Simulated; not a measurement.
With plane-wave PAW HSE06, LiBr in the rock salt structure (Fm-3m) relaxes to a = 5.474 Å. Li has 6 nearest neighbours from 2.74 Å (octahedral); Br has 6 nearest neighbours from 2.74 Å (octahedral).

It is gapped at this level: 6.22 eV (smallest direct gap 6.23 eV). The valence maximum lies on the K–Γ line, 81 % of the way from K and the conduction minimum at Γ. Gap from HSE06 with spin–orbit coupling: 6.04 eV (at the special points and the edges found without it).

The bulk modulus is 27.0 GPa. Bader charges are Li +0.91, Br -0.91 e.

Measured, for comparison: gap (eV) 7.60 [temperature not stated; as given in arXiv:2211.14644] against 6.22 (6.04 with spin–orbit coupling); a (Å) 5.459 [0 K or low temperature; as given in Klaus Doll, Hermann Stoll, Physical review. B, Condensed matter (1998), arXiv:cond-mat/9801031] against 5.474; B₀ (GPa) 26.3 [0 K or low temperature; 4 K; as given in Klaus Doll, Hermann Stoll, Physical review. B, Condensed matter (1998), arXiv:cond-mat/9801031] against 27.0. The calculation is for a static lattice.

The HSE06 relaxation kept the symmetry of its start. The hybrid was solved on a coarse mesh, the path and, where they were found, the r²SCAN edge points; its band edges are the extreme levels among these. Scalar-relativistic: spin–orbit coupling is off unless named, which matters more the heavier the elements.

Potentials: the later of the program's two PAW sets.
